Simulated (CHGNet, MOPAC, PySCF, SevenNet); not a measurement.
Zinc-blende InAs, equilibrium lattice constant a

Reference value: 6.047 Å (measured, static lattice: zero-point anharmonic expansion removed; as tabulated in Mejia-Rodriguez and Trickey (2018), arXiv:1807.09216).

Task: What do PM6 semi-empirical Hartree-Fock (MOPAC), PM7 semi-empirical Hartree-Fock (MOPAC), CHGNet 0.3.0, SevenNet-0, Hartree–Fock, MP2 give, and how far is each from the reference?

Result: 
```tsv
level (code)	value (Å)	error (%)
PM6 semi-empirical Hartree-Fock (MOPAC)	5.976	-1.17
PM7 semi-empirical Hartree-Fock (MOPAC)	6.061	+0.23
CHGNet 0.3.0	6.187	+2.32
SevenNet-0	6.191	+2.38
Hartree–Fock (PySCF)	6.166 ± 0.02	+1.97
MP2 (PySCF)	6.154 ± 0.02	+1.77
```

Of the ranked levels PM7 semi-empirical Hartree-Fock (MOPAC) (+0.23 %) comes nearest. Once the reference is moved by up to 0.10 % (a margin picked here for doubts on the reference and the settings) and values within 0.10 % count as equal, the farthest can be SevenNet-0 (+2.38 %) or CHGNet 0.3.0 (+2.32 %). Of the ranked levels only PM7 semi-empirical Hartree-Fock (MOPAC) lands within 0.5 %.

A ± on a computed value is a rough bar: the spread of its extrapolation, a floor set from checks against published values, or a statistical error. The MP2 run leaves the In 4d shell out of the correlation, and its ± doesn't cover that, so its miss isn't that of MP2 alone. PM6 semi-empirical Hartree-Fock (MOPAC), PM7 semi-empirical Hartree-Fock (MOPAC): the method was fitted mainly to molecules. PM6 semi-empirical Hartree-Fock (MOPAC), PM7 semi-empirical Hartree-Fock (MOPAC): the run uses a supercell at the zone centre in place of a k mesh.

Machine-learned potentials (CHGNet 0.3.0, SevenNet-0) are trained on DFT data: a solid inside that data is no test of them.

Differences are worked out from the printed values.
